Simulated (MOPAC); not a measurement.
A run for MOPAC: PM3 on C2H6 (SMILES CC).

```
PM3 1SCF PRECISE CHARGE=0 THREADS=1
C2H6

C     -0.21803423 1    -0.63232953 1     3.50051021 1
C      0.22950221 1     0.73351076 1     4.01293300 1
H     -0.45587016 1    -1.30968392 1     4.32301690 1
H      0.56218802 1    -1.10994726 1     2.90367187 1
H     -1.11263037 1    -0.55222297 1     2.87893706 1
H     -0.55086223 1     1.20543596 1     4.61314170 1
H      0.46692212 1     1.40734097 1     3.18818947 1
H      1.12007892 1     0.64829358 1     4.63865510 1
```

The log:

```
*******************************************************************************
 **                                                                           **
 **                              MOPAC v23.2.5                                **
 **                                                                           **
 *******************************************************************************
 ** MOPAC's Digital Object Identifier: https://doi.org/10.5281/zenodo.6511958 **
 **                                                                           **
 ** Please cite the open-source release paper for use of this MOPAC version:  **
 ** J. E. Moussa and J. J. P. Stewart (2026)                                  **
 ** MOPAC: An open-source semiempirical molecular orbital program             **
 ** J. Open Source Softw., 11(119), 8025, https://doi.org/10.21105/joss.08025 **
 *******************************************************************************

                              PM3 CALCULATION RESULTS

 *******************************************************************************
 *  PM3        - The PM3 Hamiltonian to be used
 *
 *
 *
 *                 CHARGE ON SYSTEM = 0
 *
 *
 *
 *  PRECISE    - TIGHTER CRITERIA TO BE USED
 *  1SCF       - DO 1 SCF AND THEN STOP
 *  THREADS=1  - MULTI-THREADING NOT USED
 *  T=         - A TIME OF 172800.0 SECONDS REQUESTED
 *  DUMP=N     - RESTART FILE WRITTEN EVERY 7200.0 SECONDS REQUESTED
 *******************************************************************************
PM3 1SCF PRECISE CHARGE=0 THREADS=1
 C2H6

   ATOM   CHEMICAL          X               Y               Z
  NUMBER   SYMBOL      (ANGSTROMS)     (ANGSTROMS)     (ANGSTROMS)

     1       C         -0.21803423  *  -0.63232953  *   3.50051021  *
     2       C          0.22950221  *   0.73351076  *   4.01293300  *
     3       H         -0.45587016  *  -1.30968392  *   4.32301690  *
     4       H          0.56218802  *  -1.10994726  *   2.90367187  *
     5       H         -1.11263037  *  -0.55222297  *   2.87893706  *
     6       H         -0.55086223  *   1.20543596  *   4.61314170  *
     7       H          0.46692212  *   1.40734097  *   3.18818947  *
     8       H          1.12007892  *   0.64829358  *   4.63865510  *



          CARTESIAN COORDINATES

    NO.       ATOM           X           Y           Z

     1         C         -0.2180     -0.6323      3.5005
     2         C          0.2295      0.7335      4.0129
     3         H         -0.4559     -1.3097      4.3230
     4         H          0.5622     -1.1099      2.9037
     5         H         -1.1126     -0.5522      2.8789
     6         H         -0.5509      1.2054      4.6131
     7         H          0.4669      1.4073      3.1882
     8         H          1.1201      0.6483      4.6387

  H: (PM3): J. J. P. STEWART, J. COMP. CHEM. 10, 209 (1989).
  C: (PM3): J. J. P. STEWART, J. COMP. CHEM. 10, 209 (1989).

           Empirical Formula: C2 H6  =     8 atoms



      MOLECULAR POINT GROUP   :   D3d


      RHF CALCULATION, NO. OF DOUBLY OCCUPIED LEVELS = 7


 -------------------------------------------------------------------------------
 PM3 1SCF PRECISE CHARGE=0 THREADS=1
 C2H6



     1SCF WAS SPECIFIED, SO BFGS WAS NOT USED
     SCF FIELD WAS ACHIEVED


                              PM3 CALCULATION
                                                       MOPAC v23.2.5 Linux




          FINAL HEAT OF FORMATION =        -17.91306 KCAL/MOL =     -74.94823 KJ/MOL


          COSMO AREA              =         75.98 SQUARE ANGSTROMS
          COSMO VOLUME            =         57.59 CUBIC ANGSTROMS

          IONIZATION POTENTIAL    =         12.054815 EV
          HOMO LUMO ENERGIES (EV) =        -12.055  3.866
          NO. OF FILLED LEVELS    =          7
          MOLECULAR WEIGHT        =         30.0694         POINT GROUP:  D3d

          MOLECULAR DIMENSIONS (Angstroms)

            Atom       Atom       Distance
            H     8    H     5     3.08591
            H     4    H     6     2.89426
            H     3    H     7     2.79250


          SCF CALCULATIONS        =          1





   ATOM   CHEMICAL          X               Y               Z
  NUMBER   SYMBOL      (ANGSTROMS)     (ANGSTROMS)     (ANGSTROMS)

     1       C         -0.21803423  *  -0.63232953  *   3.50051021  *
     2       C          0.22950221  *   0.73351076  *   4.01293300  *
     3       H         -0.45587016  *  -1.30968392  *   4.32301690  *
     4       H          0.56218802  *  -1.10994726  *   2.90367187  *
     5       H         -1.11263037  *  -0.55222297  *   2.87893706  *
     6       H         -0.55086223  *   1.20543596  *   4.61314170  *
     7       H          0.46692212  *   1.40734097  *   3.18818947  *
     8       H          1.12007892  *   0.64829358  *   4.63865510  *

                             CARTESIAN COORDINATES

   1    C       -0.218034230    -0.632329530     3.500510210
   2    C        0.229502210     0.733510760     4.012933000
   3    H       -0.455870160    -1.309683920     4.323016900
   4    H        0.562188020    -1.109947260     2.903671870
   5    H       -1.112630370    -0.552222970     2.878937060
   6    H       -0.550862230     1.205435960     4.613141700
   7    H        0.466922120     1.407340970     3.188189470
   8    H        1.120078920     0.648293580     4.638655100


           Empirical Formula: C2 H6  =     8 atoms



      MOLECULAR POINT GROUP   :   D3d


                  EIGENVALUES
 -34.20151 -23.10616 -15.16729 -15.15341 -13.66758 -12.06438 -12.05481   3.86593
   4.08992   4.09467   4.36454   4.82318   4.93280   4.93725


              NET ATOMIC CHARGES AND DIPOLE CONTRIBUTIONS

  ATOM NO.   TYPE          CHARGE      No. of ELECS.   s-Pop       p-Pop
    1          C          -0.105407        4.1054     1.13549     2.96992
    2          C          -0.104338        4.1043     1.13516     2.96918
    3          H           0.034305        0.9657     0.96569
    4          H           0.035082        0.9649     0.96492
    5          H           0.035088        0.9649     0.96491
    6          H           0.035003        0.9650     0.96500
    7          H           0.035279        0.9647     0.96472
    8          H           0.034988        0.9650     0.96501
 DIPOLE           X         Y         Z       TOTAL
 POINT-CHG.     0.002     0.007    -0.001     0.007
 HYBRID        -0.002    -0.007     0.002     0.007
 SUM            0.000     0.000     0.001     0.001


          ATOMIC ORBITAL ELECTRON POPULATIONS

     Atom    s        px        py        pz
    1  C   1.13549   1.00177   0.96633   1.00181
    2  C   1.13516   1.00219   0.96639   1.00060
    3  H   0.96569
    4  H   0.96492
    5  H   0.96491
    6  H   0.96500
    7  H   0.96472
    8  H   0.96501

 **********************
 *                    *
 * JOB ENDED NORMALLY *
 *                    *
 **********************




 == MOPAC DONE ==
```

The run finished.

Cost: very roughly 0.020 core-seconds.
